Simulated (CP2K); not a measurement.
# C3H6O (oxetane): PBE0/TZV2P-MOLOPT-PBE0-GTH (core potential)

Aim: a single-point energy of C3H6O (oxetane). 

The calculation is run with CP2K 2026.2.

2 further runs of the same task are left out: 2 set aside as unsound or not needed.

### 1 The system as given

The species is C3H6O (10 atoms), meant as a singlet with charge 0. SMILES: `C1COC1`. The shape is that of a PBE0-D4/def2-TZVP optimisation.

Bond lengths: C1–C2 1.532 Å, C2–O3 1.434 Å, C1–C4 1.532 Å, O3–C4 1.434 Å, C1–H5 1.089 Å, C1–H6 1.089 Å, C2–H7 1.095 Å, C2–H8 1.095 Å, C4–H9 1.095 Å, C4–H10 1.095 Å. Some angles: C1–C2–O3 91.9°, C2–C1–C4 84.4°, C2–O3–C4 91.7°, C1–C4–O3 91.9°, C1–C2–H7 115.7°, C1–C2–H8 115.8°, O3–C2–H7 111.7°, O3–C2–H8 111.8°, C2–C1–H5 115.3°, C2–C1–H6 115.5°.

### 2 A single-point energy at PBE0/TZV2P-MOLOPT-PBE0-GTH (core potential)

File qs.inp:

```
&GLOBAL
  PROJECT_NAME qs
  RUN_TYPE ENERGY
  PRINT_LEVEL MEDIUM
&END

&FORCE_EVAL
  METHOD Quickstep
  &DFT
    BASIS_SET_FILE_NAME BASIS_MOLOPT_UZH
    BASIS_SET_FILE_NAME BASIS_ADMM_UZH
    POTENTIAL_FILE_NAME POTENTIAL_UZH
    &QS
      METHOD GPW
      EPS_DEFAULT 1.0E-10
    &END
    &MGRID
      CUTOFF 400
      REL_CUTOFF 50
      NGRIDS 4
    &END
    &POISSON
      PERIODIC NONE
      POISSON_SOLVER MULTIPOLE
    &END
    &SCF
      SCF_GUESS ATOMIC
      EPS_SCF 1.0E-06
      MAX_SCF 80
      ADDED_MOS 5
      &DIAGONALIZATION
        ALGORITHM STANDARD
      &END
      &MIXING
        METHOD DIRECT_P_MIXING
        ALPHA 0.4
      &END
    &END
    &XC
      &XC_FUNCTIONAL
        &PBE
          SCALE_X 0.75
          SCALE_C 1.0
        &END
      &END
      &HF
        FRACTION 0.25
        &SCREENING
          EPS_SCHWARZ 1.0E-09
        &END
        &MEMORY
          MAX_MEMORY 1050
        &END
      &END
    &END
    &AUXILIARY_DENSITY_MATRIX_METHOD
      ADMM_TYPE ADMMS
      EXCH_CORRECTION_FUNC PBEX
    &END
    &PRINT
      &MOMENTS
        PERIODIC F
        REFERENCE COM
        MAX_MOMENT 1
      &END
      &MO ON
        ENERGIES T
        OCCUPATION_NUMBERS T
        NDIGITS 6
        &EACH
          QS_SCF 0
        &END
        ADD_LAST NUMERIC
      &END
      &HIRSHFELD OFF
      &END
    &END
  &END
  &SUBSYS
    &CELL
      ABC 9.6 9.6 9
      PERIODIC NONE
    &END
    &COORD
      C     -0.599130     0.517750    -0.075190
      C     -0.419380    -0.997090     0.061270
      O      1.008280    -0.871970     0.109830
      C      0.930030     0.555770     0.001820
      H     -1.025190     0.851830    -1.020120
      H     -1.121860     1.003500     0.747450
      H     -0.819130    -1.441330     0.978800
      H     -0.745780    -1.595590    -0.795340
      H      1.348230     1.052830     0.883310
      H      1.443940     0.924300    -0.891830
    &END
    &TOPOLOGY
      &CENTER_COORDINATES
      &END
    &END
    &KIND C
      BASIS_SET ORB TZV2P-MOLOPT-PBE0-GTH-q4
      BASIS_SET AUX_FIT admm-tzp-q4
      POTENTIAL GTH-PBE0-q4
    &END
    &KIND O
      BASIS_SET ORB TZV2P-MOLOPT-PBE0-GTH-q6
      BASIS_SET AUX_FIT admm-tzp-q6
      POTENTIAL GTH-PBE0-q6
    &END
    &KIND H
      BASIS_SET ORB TZV2P-MOLOPT-PBE0-GTH-q1
      BASIS_SET AUX_FIT admm-tzp-q1
      POTENTIAL GTH-PBE0-q1
    &END
  &END
&END
```

Run with:

```sh
$ OMP_NUM_THREADS=1 cp2k.psmp -i qs.inp -o qs.out
```

**Question.** What will come out? Wanted: total energy; dipole moment; HOMO energy; LUMO energy; HOMO–LUMO gap.

**Answer.** As computed:

At PBE0/TZV2P-MOLOPT-PBE0-GTH (core potential):

| quantity | value |
| --- | --- |
| total energy | -36.61031 Eh |
| dipole moment | 1.96 D |
| HOMO energy | -7.05 eV |
| LUMO energy | 1.70 eV |
| HOMO–LUMO gap | 8.74 eV |

**Reading.** The measured dipole moment is 1.94 D (NIST CCCBDB); the computed value is 0.02 D (0.8 %) too high.

**Sources of the measured values.**

NIST CCCBDB quotes, for the gas: dipole moment 1.94 D.

Run time: the CP2K run behind this (10 atoms in its input) took 47 s (wall time) on one thread of Arm Neoverse V1. The host was shared with other jobs.
